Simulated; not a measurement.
In DFT-HSE06 with PAW potentials, CdTe in the zinc blende structure (F-43m) relaxes to a = 6.564 Å. Te has 4 nearest neighbours from 2.84 Å (tetrahedral); Cd has 4 nearest neighbours from 2.84 Å (tetrahedral).

The Kohn–Sham gap is 1.50 eV (direct). The valence maximum lies at Γ and the conduction minimum at Γ.

An equation-of-state fit gives a bulk modulus of 39.6 GPa. Bader charges are Te -0.63, Cd +0.63 e.

Measured, for comparison: gap (eV) 1.63 [direct; static lattice; as given in Anna Miglio, Véronique Brousseau-Couture, Emile Godbout et al., npj Computational Materials (2020), arXiv:2011.12765] against 1.50 (no spin–orbit coupling); a (Å) 6.480 [room temperature; as given in M J Lucero, T M Henderson, G E Scuseria, Journal of Physics Condensed Matter (2012), arXiv:1111.4515] against 6.564; B₀ (GPa) 43.7 [room temperature; as given in arXiv:2303.01780] against 39.6. The calculation is for a static lattice.

The cell was relaxed with HSE06 under the symmetry of its start. The hybrid was solved on a coarse mesh, the path and, where they were found, the r²SCAN edge points; its band edges are the extreme levels among these. Scalar-relativistic: spin–orbit coupling is off unless named, which matters more the heavier the elements.

Potentials: the later of the program's two PAW sets.
